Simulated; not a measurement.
# SiNHO (singlet): from Hartree-Fock to the top rungs, cc-pVDZ

Aim: climb from Hartree-Fock through coupled cluster for SiNHO (singlet) at one geometry and basis, and see what each rung misses.

The runs use an electronic-structure code, Gaussian basis; cc-pVDZ, core rule «outside noble gas», up to 7 orbitals frozen.

To be run: UHF; CCSD(T) on RHF; BCCD(T) on RHF; CISD; CCSDT(Q) on RHF.

20 further runs of the same task are left out: 7 that didn't finish, 13 set aside as unsound or not needed. Runs told in other sessions of the task aren't counted.

## Step 1: What is computed

The geometry is a PBE0/def2-TZVP stationary point (not a proven minimum).

4 atoms, charge 0, spin multiplicity 1.

Atoms are counted from 1 here; the program's logs count them from 0.

Bond lengths: N1–Si2 1.558 Å, N1–H4 1.005 Å, Si2–O3 1.509 Å. Angles: Si2–N1–H4 132.8°, N1–Si2–O3 168.2°.

In the tables R marks a restricted determinant and U an unrestricted one; energies count from the table's Hartree-Fock row.

## Step 2: UHF

in.yaml

```yaml
crystal:
  periodic: [false, false, false]
  atoms:
    - {symbol: N, position_ang: [0.000012, -0.239716, 0.953850]}
    - {symbol: Si, position_ang: [0.000042, -0.027109, -0.589510]}
    - {symbol: O, position_ang: [-0.000001, -0.130416, -2.095112]}
    - {symbol: H, position_ang: [-0.000052, 0.397241, 1.730772]}
basis:
  gaussian: {orbitals: cc-pVDZ}
magnetization: {spin_polarized: true, initial_magnetization: 0}
hamiltonian: {xc: hf}
output: {orbitals: {seedname: orbitals}}
```

Launch:

```sh
dft run in.yaml --threads 1 --pin off --events-out ev --progress --plain --max-ram 2393MiB
```

The program printed:

```text
Functional definition: HF
  name "HF"
  cite "Fock, Z. Phys. 61, 126 (1930) doi:10.1007/BF01340294"
  parent pbe
  exchange = exact_x
  correlation = 0
493 factors; integrals over basis functions are off by at most 9.8e-4 eV
mean field evaluation 1: about -11390.4901 eV, gradient 3.4e1 eV
mean field evaluation 2: about -11390.5466 eV, gradient 3.4e1 eV
mean field evaluation 4: about -11395.2517 eV, gradient 2.2e0 eV
mean field evaluation 8: about -11395.2964 eV, gradient 8.5e-2 eV
mean field evaluation 16: about -11394.7268 eV, gradient 3.2e0 eV
mean field evaluation 32: about -11378.8634 eV, gradient 2.6e1 eV
mean field -11395.29651914 eV, -418.7694230689 hartree, gradient 2.4e-5 eV, S^2 0.000000; 0 other end points of the search recorded, 0 dependent functions left out
reference -11395.29651914 eV, -418.7694230689 hartree; 15, 15 occupied and 36, 36 virtual orbitals, 493 factors
Total energy: -11395.29651914 eV, -418.7694230689 hartree
```

It took 0.66 s on 1 thread of Arm Neoverse V1, shared host.

From the report: ⟨S²⟩ of the determinant 0.000 (pure singlet: 0.00).

The unrestricted search falls back on the restricted solution.

## Step 3: CCSD(T) on RHF

Changes to in.yaml since step 2:

```diff
@@ -9,4 +9,3 @@
   gaussian: {orbitals: cc-pVDZ}
-magnetization: {spin_polarized: true, initial_magnetization: 0}
-hamiltonian: {xc: hf}
-output: {orbitals: {seedname: orbitals}}
+magnetization: {spin_polarized: false}
+correlation: {method: ccsd_t, electrons: outside_noble_gas}
```

Same command.

The program printed, shortened:

```text
Functional definition: HF
  name "HF"
  cite "Fock, Z. Phys. 61, 126 (1930) doi:10.1007/BF01340294"
  parent pbe
[...]
493 factors; integrals over basis functions are off by at most 9.8e-4 eV
[...]
mean field -11395.29651914 eV, -418.7694230688 hartree, gradient 2.7e-6 eV, S^2 0.000000; 0 other end points of the search recorded, 0 dependent functions left out
7 core orbitals not correlated: weight in the atoms' cores, before any rotation towards them, 1.000 or more for the frozen orbitals, at most 0.000 for the correlated occupied ones
reference -11395.29651914 eV, -418.7694230688 hartree; 8, 8 occupied and 36, 36 virtual orbitals, 493 factors
second order -12.23431083 eV of doubles, -0.00000000 eV of singles
cycle   1  -11.74948855 eV  change    4.8e-1 eV  update   1.4e-1
[...]
cycle  12  -12.33387193 eV  change   -1.7e-5 eV  update   5.7e-6
perturbative correction -0.49268004 eV, -0.0181056573 hartree
Total energy: -11408.12307110 eV, -419.2407901593 hartree
```

Wall time 0.91 s (1 thread of Arm Neoverse V1, shared host).

From the report: correlation -12.8266 eV; T1 0.025; largest double amplitude 0.06.

## Step 4: BCCD(T) on RHF

Changes to in.yaml since step 3:

```diff
@@ -10,2 +10,2 @@
 magnetization: {spin_polarized: false}
-correlation: {method: ccsd_t, electrons: outside_noble_gas}
+correlation: {method: bccd_t, electrons: outside_noble_gas}
```

Same command.

The program printed, shortened:

```text
Functional definition: HF
  name "HF"
  cite "Fock, Z. Phys. 61, 126 (1930) doi:10.1007/BF01340294"
  parent pbe
[...]
493 factors; integrals over basis functions are off by at most 9.8e-4 eV
[...]
mean field -11395.29651914 eV, -418.7694230688 hartree, gradient 2.7e-6 eV, S^2 0.000000; 0 other end points of the search recorded, 0 dependent functions left out
7 core orbitals not correlated: weight in the atoms' cores, before any rotation towards them, 1.000 or more for the frozen orbitals, at most 0.000 for the correlated occupied ones
reference -11395.29651914 eV, -418.7694230688 hartree; 8, 8 occupied and 36, 36 virtual orbitals, 493 factors
second order -12.23431083 eV of doubles, -0.00000000 eV of singles
cycle   1  -11.72394358 eV  change    5.1e-1 eV  update   1.4e-1
[...]
cycle  12  -12.26591405 eV  change   -1.7e-5 eV  update   8.2e-6
perturbative correction -0.57022959 eV, -0.0209555507 hartree
Total energy: -11408.13266277 eV, -419.2411426468 hartree
```

Run time: 1.1 s. Hardware: 1 thread of Arm Neoverse V1, shared host.

From the report: correlation -12.8361 eV; largest double amplitude 0.06.

## Step 5: CISD

Changes to in.yaml since step 4:

```diff
@@ -9,3 +9,2 @@
   gaussian: {orbitals: cc-pVDZ}
-magnetization: {spin_polarized: false}
-correlation: {method: bccd_t, electrons: outside_noble_gas}
+correlation: {active_space: {ras: {orbitals: [8, 0, 36], electrons: 16, max_holes: 2, max_particles: 2}, fixed_orbitals: true}}
```

Launched as before.

The program printed:

```text
Functional definition: HF
  name "HF"
  cite "Fock, Z. Phys. 61, 126 (1930) doi:10.1007/BF01340294"
  parent pbe
  exchange = exact_x
  correlation = 0
493 factors; integrals over basis functions are off by at most 9.8e-4 eV
mean field evaluation 1: about -11390.5675 eV, gradient 4.8e1 eV
mean field evaluation 2: about -11390.5725 eV, gradient 4.8e1 eV
mean field evaluation 4: about -11395.2615 eV, gradient 3.1e0 eV
mean field evaluation 8: about -11395.2953 eV, gradient 4.0e-1 eV
mean field -11395.29651914 eV, -418.7694230688 hartree, gradient 2.7e-6 eV, S^2 0.000000; 0 other end points of the search recorded, 0 dependent functions left out
reference -11395.29651914 eV, -418.7694230688 hartree; 15, 15 occupied and 36, 36 virtual orbitals, 493 factors
state -11406.26699836 eV, -419.1725807443 hartree
Total energy: -11406.26699836 eV, -419.1725807443 hartree
```

Run time: 2.4 s. Hardware: 1 thread of Arm Neoverse V1, shared host.

From the report: 118,801 determinants.

## Step 6: CCSDT(Q) on RHF

Changes to in.yaml since step 5:

```diff
@@ -9,2 +9,3 @@
   gaussian: {orbitals: cc-pVDZ}
-correlation: {active_space: {ras: {orbitals: [8, 0, 36], electrons: 16, max_holes: 2, max_particles: 2}, fixed_orbitals: true}}
+magnetization: {spin_polarized: false}
+correlation: {method: ccsdt_q, electrons: outside_noble_gas}
```

Same command.

The program printed, shortened:

```text
Functional definition: HF
  name "HF"
  cite "Fock, Z. Phys. 61, 126 (1930) doi:10.1007/BF01340294"
  parent pbe
[...]
917 factors; integrals over basis functions are off by at most 1.9e-7 eV
[...]
mean field -11395.29668027 eV, -418.7694289904 hartree, gradient 2.7e-6 eV, S^2 0.000000; 0 other end points of the search recorded, 0 dependent functions left out
7 core orbitals not correlated: weight in the atoms' cores, before any rotation towards them, 1.000 or more for the frozen orbitals, at most 0.000 for the correlated occupied ones
reference -11395.29668027 eV, -418.7694289904 hartree; 8, 8 occupied and 36, 36 virtual orbitals, 917 factors
second order -12.23433257 eV of doubles, -0.00000000 eV of singles
cycle   1  -11.74948566 eV  change    4.8e-1 eV  update   1.6e-1
[...]
cycle  19  -12.85042575 eV  change   -5.9e-7 eV  update   5.2e-7
perturbative correction -0.07568829 eV, -0.0027814932 hartree
Total energy: -11408.22279431 eV, -419.2444549197 hartree
```

It took 60 s on 1 thread of Arm Neoverse V1, shared host; peak memory 0.51 GiB.

From the report: correlation -12.9261 eV; T1 0.026; largest double amplitude 0.07.

## Step 7: All levels against the top one

No level here is safe as a reference; RCCSDT(Q) serves as a yardstick only. Rows without a time are mean-field rows or come out of runs for another level: lower rungs of the coupled-cluster runs, or the Hartree-Fock search.

```tsv
method	energy from the lowest RHF (kJ/mol)	from RCCSDT(Q) (kJ/mol)	time
RHF	0.0	+1247.2	
RMP2	-1180.4	+66.8	
CISD	-1058.5	+188.7	2.4 s
RCCSD	-1190.0	+57.2	
RCCSD(T)	-1237.6	+9.6	0.91 s
BCCD(T)	-1238.5	+8.7	1.1 s
RCCSDT	-1239.9	+7.3	
RCCSDT(Q)	-1247.2	0	60 s
```

With the free atoms at the same levels and basis (separate runs), the atomisation energy is 11.996 eV at RCCSDT(Q), 11.918 eV at RCCSD(T), 6.443 eV at RHF.

## Step 8: What came out

```
                     quantity         value
RCCSDT(Q) from the RHF energy   -12.9263 eV
          RMP2 from RCCSDT(Q)  +66.8 kJ/mol
         RCCSD from RCCSDT(Q)  +57.2 kJ/mol
      RCCSD(T) from RCCSDT(Q)   +9.6 kJ/mol
                T1 diagnostic         0.025
```

What this shows: RCCSD(T) misses by +9.6 kJ/mol, 0.8 % of the correlation energy. Warnings: large T1 diagnostic.
